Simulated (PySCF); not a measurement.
# r2SCAN/STO-3G run of OCS (carbonyl sulfide)

What is the vertical singlet–triplet gap of OCS (carbonyl sulfide) at r2SCAN/STO-3G? The job is set up through a Python script.

The results are computed with PySCF 2.14.0.

10 further runs of the same task are left out: 10 set aside as unsound or not needed.

**What is known from experiment.**

Microwave absorption spectroscopy gives ground-state bond lengths of $116 \pm 2$ pm for O–C and $156 \pm 3$ pm for C–S, quoted from earlier work [4]. These margins are unusually wide for microwave work on so small a molecule.

Laser-induced electron diffraction images the molecule within femtoseconds of ionization. For a cold beam of nearly pure ground-state OCS, a fit of scattering theory to the data gives $115 \pm 3$ pm for O–C and $155 \pm 4$ pm for C–S [4]. Both agree with the microwave values within the uncertainties. Freeing the O–S distance in the fit gives 270 pm, which the source takes as a linear molecule without sign of stretching [4].

Infrared spectroscopy of ices gives band positions for OCS in condensed surroundings. The C–O stretch lies at $2049\ \mathrm{cm^{-1}}$ in solid OCS on compact amorphous solid water at 10 K [2], and near $2040\ \mathrm{cm^{-1}}$ for OCS formed in irradiated CO:H$_2$S ice at 6 and 25 K [3]. In irradiated $^{13}$C$^{18}$O:CS$_2$ ice at 7 K, $^{18}$O$^{13}$CS is clearly identified at $1955\ \mathrm{cm^{-1}}$, whereas the $^{18}$OCS feature at $2009\ \mathrm{cm^{-1}}$ overlaps with C$_3$S$_2$ bands [3]. A band at $860\ \mathrm{cm^{-1}}$, seen when OCS and H atoms are codeposited on the water ice at 10 K, is assigned to the C–S stretch [2]. A harmonic calculation on the free molecule should place the C–O stretch higher, because anharmonicity lowers the fundamental by roughly $30\ \mathrm{cm^{-1}}$ and the ice lowers it further.

Infrared measurements in liquid argon give complexation enthalpies, from which energies for the isolated tetrel-bonded complexes are derived with large computed solvation, thermal and zero-point corrections: $-14.1 \pm 0.9$ kJ/mol with trimethylamine and $-13.6 \pm 1.2$ kJ/mol with dimethyl ether [1]. The difference lies within the uncertainties.

The experimental dipole moment, quoted from earlier work, is 0.715 D, described as pointing from O to S [1].

Sources

[1] "A Combined Experimental/Quantum-Chemical Study of Tetrel, Pnictogen, and Chalcogen Bonds of Linear Triatomic Molecules" (2021, doi:10.3390/molecules26226767)
[2] "Successive H-atom addition to solid OCS on compact amorphous solid water" (2021, arXiv:2109.02296)
[3] "Ice origins of OCS and chemistry of CS2-bearing ice mantles" (2024, arXiv:2410.07736)
[4] "Atomic-resolution imaging of carbonyl sulfide by laser-induced electron diffraction" (2019, arXiv:1905.03541)

This is context; the session makes no direct comparison.

## Step 1: The structure to begin with

OCS has 3 atoms, charge 0, and is taken as a singlet. SMILES: `O=C=S`. Geometry: relaxed at GFN2-xTB.

Bond lengths: O1–C2 1.154 Å, C2–S3 1.538 Å. Angles: O1–C2–S3 179.7°.

## Step 2: A single-point energy at r2SCAN/STO-3G

The input, run.py:

```python
from pyscf import gto, dft

molecule = gto.M(
    atom='''
O    0.917690   0.682680   0.579560
C    0.092740   0.066300   0.058350
S   -1.010430  -0.748980  -0.637910
''',
    basis='sto-3g',
    verbose=3,
    max_memory=1860,
)

calc0 = dft.RKS(molecule)
calc0.xc = 'r2scan'
calc0.conv_tol = 1e-10
calc0.grids.level = 5
calc0.kernel()
if not calc0.converged:
    calc0 = calc0.newton().run(calc0.mo_coeff, calc0.mo_occ)

e_final = calc0.e_tot
print('E = %.10f Eh' % e_final)
```

The run is started by

```sh
$ OMP_NUM_THREADS=1 python run.py
```

The program printed:

```text
converged SCF energy = -505.551654540198
E = -505.5516545402 Eh
```

Run time: 3.3 s. Hardware: 1 thread of Arm Neoverse V1, shared host; peak memory 0.2 GiB.

## Step 3: The triplet, same level

The input, run.py:

```python
from pyscf import gto, dft

molecule = gto.Mole()
molecule.atom = [
    ('O', (0.917690, 0.682680, 0.579560)),
    ('C', (0.092740, 0.066300, 0.058350)),
    ('S', (-1.010430, -0.748980, -0.637910)),
]
molecule.verbose = 4
molecule.basis = 'sto-3g'
molecule.spin = 2
molecule.max_memory = 1860
molecule.build()

mf = dft.UKS(molecule)
mf.xc = 'r2scan'
mf.grids.level = 5
mf.conv_tol = 1e-10
mf.kernel()
if not mf.converged:
    mf = mf.newton().run(mf.mo_coeff, mf.mo_occ)

etot = mf.e_tot
print(f'total energy: {etot:.8f} hartree')
```

The run is started by

```sh
$ OMP_NUM_THREADS=1 python run.py
```

The program printed:

```text
PySCF version 2.14.0

[INPUT] num. atoms = 3
[INPUT] num. electrons = 30
[INPUT] charge = 0
[INPUT] spin (= nelec alpha-beta = 2S) = 2
[INPUT] symmetry False subgroup None
[INPUT] Mole.unit = angstrom
[INPUT] Symbol           X                Y                Z      unit          X                Y                Z       unit  Magmom
[INPUT]  1 O      0.917690000000   0.682680000000   0.579560000000 AA    1.734182767252   1.290078230718   1.095209672753 Bohr   0.0
[INPUT]  2 C      0.092740000000   0.066300000000   0.058350000000 AA    0.175253200792   0.125288842059   0.110265519368 Bohr   0.0
[INPUT]  3 S     -1.010430000000  -0.748980000000  -0.637910000000 AA   -1.909435968044  -1.415367072777  -1.205475192121 Bohr   0.0

nuclear repulsion = 80.187879661178
number of shells = 11
number of NR pGTOs = 57
number of NR cGTOs = 19
basis = sto-3g
ecp = {}

[... 35 lines left out ...]
[... the frontier-level lines of each cycle are left out ...]
[... 3 lines left out ...]
[... 11 lines left out ...]
[... 11 lines left out ...]
[... 11 lines left out ...]
[... 11 lines left out ...]
[... 11 lines left out ...]
[... 11 lines left out ...]
[... 5 lines left out ...]

cycle= 14 E= -505.342311388116  delta_E= -6.65e-10  |g|= 2.81e-06  |ddm|= 0.000222


cycle= 15 E= -505.342311388617  delta_E= -5e-10  |g|= 2.81e-06  |ddm|= 0.000167


cycle= 16 E= -505.342311389095  delta_E= -4.79e-10  |g|= 2.81e-06  |ddm|= 0.00016


cycle= 17 E= -505.342311389662  delta_E= -5.66e-10  |g|= 2.81e-06  |ddm|= 0.000189


cycle= 18 E= -505.342311389756  delta_E= -9.38e-11  |g|= 2.8e-06  |ddm|= 3.14e-05


Extra cycle  E= -505.342311390097  delta_E= -3.42e-10  |g|= 2.8e-06  |ddm|= 0.000114
converged SCF energy = -505.342311390097  <S^2> = 2.001241  2S+1 = 3.0008272
total energy: -505.34231139 hartree
```

It took 8.7 s on 1 thread of Arm Neoverse V1, shared host; peak memory 0.21 GiB.

## Step 4: What came out

Level: r2SCAN/STO-3G.

| quantity | value |
| --- | --- |
| singlet: total energy | -505.55165 Eh |
| singlet: dipole moment | 0.50 D |
| singlet: HOMO energy | -4.08 eV |
| singlet: LUMO energy | 2.55 eV |
| singlet: HOMO–LUMO gap | 6.64 eV |
| triplet: total energy | -505.34231 Eh |
| triplet: dipole moment | 1.49 D |
| triplet: ⟨S²⟩ | 2.001 |
| vertical energy of the triplet above the singlet | 5.697 eV |

What this shows: At this shape the triplet lies 5.70 eV (131 kcal/mol) above the singlet. In a minimal basis such a difference can be off by several eV, whatever the method. Mulliken charges (singlet) run from -0.14 on O1 to +0.15 on S3; they depend strongly on the basis.
